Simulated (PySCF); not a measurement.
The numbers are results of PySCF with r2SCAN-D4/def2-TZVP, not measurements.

```python
import json, numpy as np
from pyscf import gto, dft
from fastk import lowrank_exchange
atoms = """
N     -0.002493     0.428304    -0.000001
H      0.804448    -0.209477    -0.000003
H     -0.801955    -0.218826     0.000003
"""
def scf(charge, spin, dm0=None):
    mol = gto.M(atom=atoms, basis='def2-tzvp', ecp={}, charge=charge, spin=spin, verbose=4, max_memory=5040)
    mf = dft.KS(mol, xc='r2scan').density_fit(auxbasis="def2-universal-jkfit")
    mf.disp = 'd4'
    mf.grids.level = 4
    mf.conv_tol = 1e-8
    mf.max_cycle = 60
    mf.kernel(dm0)
    if not mf.converged:
        mf = mf.newton().run(mf.mo_coeff, mf.mo_occ).undo_soscf()
    return mf
mf = scf(0, 1)
lowrank_exchange(mf)  # same exchange matrices as the stock routine, built faster for response steps
mo, _, stable, _ = mf.stability(return_status=True)
if not stable:
    mf.kernel(mf.make_rdm1(mo, mf.mo_occ))
e, occ = np.ravel(mf.mo_energy), np.ravel(mf.mo_occ)
ev = 27.211386245988
occupied, empty = np.sort(e[occ > 0]) * ev, np.sort(e[occ == 0]) * ev
print("highest occupied levels (eV):", np.round(occupied[-6:], 3))
print("lowest empty levels (eV):", np.round(empty[:6], 3))
res = dict(converged=bool(mf.converged), energy=mf.e_tot, dispersion=float(mf.get_dispersion()) if mf.do_disp() else 0.0, nlc=bool(mf.do_nlc()), nao=mf.mol.nao, cycles=mf.cycles,
           occupied=occupied[-8:].tolist(), empty=empty[:8].tolist(), dipole=mf.dip_moment().tolist(), s2=float(mf.spin_square()[0]),
           mulliken=mf.mulliken_pop(verbose=3)[1].tolist(), meta_lowdin=mf.mulliken_meta(verbose=3)[1].tolist())
res["spin_pop"] = mf.mulliken_spin_pop(verbose=3)[1].tolist()
json.dump(res, open("result.json", "w"))
```

Output (fastk is a local helper that only speeds up exchange builds; the second block of atomic charges is the meta-Löwdin one):

```
nuclear repulsion = 7.53224341992887
number of shells = 19
number of NR pGTOs = 62
number of NR cGTOs = 43
basis = def2-tzvp
ecp = {}

******** <class 'pyscf.df.df_jk.DFUKS'> ********
method = DFUKS
initial guess = minao
damping factor = 0
level_shift factor = 0
DIIS = <class 'pyscf.scf.diis.CDIIS'>
diis_start_cycle = 1
diis_space = 8
diis_damp = 0
SCF conv_tol = 1e-08
SCF conv_tol_grad = None
SCF max_cycles = 60
direct_scf = False
number electrons alpha = 5  beta = 4
XC library pyscf.dft.libxc version 7.1.2
    S. Lehtola, C. Steigemann, M. J. T. Oliveira, and M. A. L. Marques,  SoftwareX 7, 1–5 (2018)
XC functionals = r2scan
    J. W. Furness, A. D. Kaplan, J. Ning, J. P. Perdew, and J. Sun,  J. Phys. Chem. Lett. 11, 8208–8215 (2020)
    J. W. Furness, A. D. Kaplan, J. Ning, J. P. Perdew, and J. Sun,  J. Phys. Chem. Lett. 11, 9248–9248 (2020)
    J. W. Furness, A. D. Kaplan, J. Ning, J. P. Perdew, and J. Sun,  J. Phys. Chem. Lett. 11, 8208–8215 (2020)
    J. W. Furness, A. D. Kaplan, J. Ning, J. P. Perdew, and J. Sun,  J. Phys. Chem. Lett. 11, 9248–9248 (2020)
radial grids:
    Treutler-Ahlrichs [JCP 102, 346 (1995); DOI:10.1063/1.469408] (M4) radial grids

becke partition: Becke, JCP 88, 2547 (1988); DOI:10.1063/1.454033
grids dens level: 4
symmetrized grids: False
small_rho_cutoff = 0
tot grids = 59296
Calc dispersion correction with DFTD4.
Parameters: xc=r2scan, atm=True
init E= -55.7342735772952
  alpha nocc = 5  HOMO = -0.265589576410239  LUMO = 0.0341676362825893
  beta  nocc = 4  HOMO = -0.345109960392282  LUMO = -0.265589576410239

WARN: HOMO -0.265589576410239 >= LUMO -0.265589576410239

cycle= 1 E= -55.8568946028558  delta_E= -0.123  |g|= 0.164  |ddm|= 0.734
  alpha nocc = 5  HOMO = -0.247418279668688  LUMO = 0.0665418022811899
  beta  nocc = 4  HOMO = -0.225900966700177  LUMO = -0.100108363006232
  HOMO = -0.2259009667  LUMO = -0.100108363006  gap/eV = 3.42299
cycle= 2 E= -55.8564022383482  delta_E= 0.000492  |g|= 0.174  |ddm|= 0.244
  alpha nocc = 5  HOMO = -0.298592778246059  LUMO = 0.0547331376414952
  beta  nocc = 4  HOMO = -0.278667615610455  LUMO = -0.141018267152504
  HOMO = -0.27866761561  LUMO = -0.141018267153  gap/eV = 3.74563
cycle= 3 E= -55.8698375208822  delta_E= -0.0134  |g|= 0.0314  |ddm|= 0.14
  alpha nocc = 5  HOMO = -0.292033665554227  LUMO = 0.0583241906663545
  beta  nocc = 4  HOMO = -0.273120383981418  LUMO = -0.127583595076221
  HOMO = -0.273120383981  LUMO = -0.127583595076  gap/eV = 3.96026
cycle= 4 E= -55.8702550523886  delta_E= -0.000418  |g|= 0.00553  |ddm|= 0.0194
  alpha nocc = 5  HOMO = -0.293610996240874  LUMO = 0.0571571140927638
  beta  nocc = 4  HOMO = -0.272873130512856  LUMO = -0.127275134810557
  HOMO = -0.272873130513  LUMO = -0.127275134811  gap/eV = 3.96192
cycle= 5 E= -55.8702721634568  delta_E= -1.71e-05  |g|= 0.00103  |ddm|= 0.00414
  alpha nocc = 5  HOMO = -0.293392791949412  LUMO = 0.0572725148636763
  beta  nocc = 4  HOMO = -0.272456403423572  LUMO = -0.126783669277447
  HOMO = -0.272456403424  LUMO = -0.126783669277  gap/eV = 3.96396
cycle= 6 E= -55.8702732640709  delta_E= -1.1e-06  |g|= 0.000251  |ddm|= 0.00145
  alpha nocc = 5  HOMO = -0.293444760820513  LUMO = 0.0572008654674825
  beta  nocc = 4  HOMO = -0.272453536912682  LUMO = -0.126803016143004
  HOMO = -0.272453536913  LUMO = -0.126803016143  gap/eV = 3.96335
cycle= 7 E= -55.8702733479891  delta_E= -8.39e-08  |g|= 2.61e-05  |ddm|= 0.000494
  alpha nocc = 5  HOMO = -0.293447911883398  LUMO = 0.0571888838519676
  beta  nocc = 4  HOMO = -0.272452152831985  LUMO = -0.126805648685487
  HOMO = -0.272452152832  LUMO = -0.126805648685  gap/eV = 3.96324
cycle= 8 E= -55.8702733491  delta_E= -1.11e-09  |g|= 2.67e-06  |ddm|= 7.6e-05
  alpha nocc = 5  HOMO = -0.293447765399829  LUMO = 0.0571885802485639
  beta  nocc = 4  HOMO = -0.272451816129387  LUMO = -0.126805217300831
  HOMO = -0.272451816129  LUMO = -0.126805217301  gap/eV = 3.96325
Extra cycle  E= -55.8702733491088  delta_E= -8.78e-12  |g|= 8.78e-07  |ddm|= 6.01e-06
converged SCF energy = -55.8702733491088  <S^2> = 0.75487621  2S+1 = 2.0048703
uhf_internal: lowest eigs of H = [0.16011649 0.46591943 0.52016691]
<class 'pyscf.df.df_jk.DFUKS'> wavefunction is stable in the internal stability analysis
highest occupied levels (eV): [-20.678 -11.962 -11.584  -8.064  -7.985  -7.414]
lowest empty levels (eV): [-3.451  1.14   1.556  3.172  3.447  8.791]
Calc dispersion correction with DFTD4.
Parameters: xc=r2scan, atm=True
Dipole moment(X, Y, Z, Debye):  0.01132, -1.94593,  0.00000
 ** Mulliken atomic charges   ( Nelec_alpha | Nelec_beta ) **
charge of  0N =     -0.42501  (     4.25048      3.17453 )
charge of  1H =      0.21250  (     0.37476      0.41273 )
charge of  2H =      0.21250  (     0.37476      0.41273 )
 ** Mulliken pop alpha/beta on meta-lowdin orthogonal AOs **
 ** Mulliken atomic charges   ( Nelec_alpha | Nelec_beta ) **
charge of  0N =     -0.43769  (     4.24660      3.19109 )
charge of  1H =      0.21884  (     0.37670      0.40445 )
charge of  2H =      0.21884  (     0.37670      0.40445 )
 ** Mulliken Spin Density (per atom)  **
spin density of  0 N =      1.07594
spin density of  1 H =     -0.03797
spin density of  2 H =     -0.03797
```

Cost: about 30 core-seconds (a rough figure).
